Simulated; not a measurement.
With DFT-PBE with PAW potentials, BAs in the zinc blende structure (F-43m) relaxes to a = 4.809 Å. B has 4 nearest neighbours from 2.08 Å (tetrahedral); As has 4 nearest neighbours from 2.08 Å (tetrahedral). Against the elements it lies at -0.026 eV/atom, with no fitted shifts.

The Kohn–Sham gap is 1.20 eV (indirect). The valence maximum lies at Γ and the conduction minimum on the Γ–X line, 80 % of the way from Γ (6 equivalent valleys). Gap from PBE with spin–orbit coupling: 1.14 eV. The electron mass is 0.22, 0.22, 1.1 mₑ (principal values).

The bulk modulus is 131 GPa.

Measured, for comparison: gap (eV) 1.82 [indirect, absorption edge; room temperature; sources disagree; as given in Joon Sang Kang, Man Li, Huan Wu et al., Applied Physics Letters (2019), arXiv:1911.11281] against 1.20 (1.14 with spin–orbit coupling); a (Å) 4.777 [room temperature; as given in M J Lucero, T M Henderson, G E Scuseria, Journal of Physics Condensed Matter (2012), arXiv:1111.4515] against 4.809; B₀ (GPa) 142 [temperature not stated; as given in PMC11618452 (zinc blende boron arsenide), quoting Tian et al.] against 131. The calculation is for a static lattice.

The cell was relaxed with PBE under the symmetry of its start. The references are the lowest solids computed at this level, not always the standard phases. Scalar-relativistic: spin–orbit coupling is off unless named, which matters more the heavier the elements.

Potentials: the earlier of the program's two PAW sets.
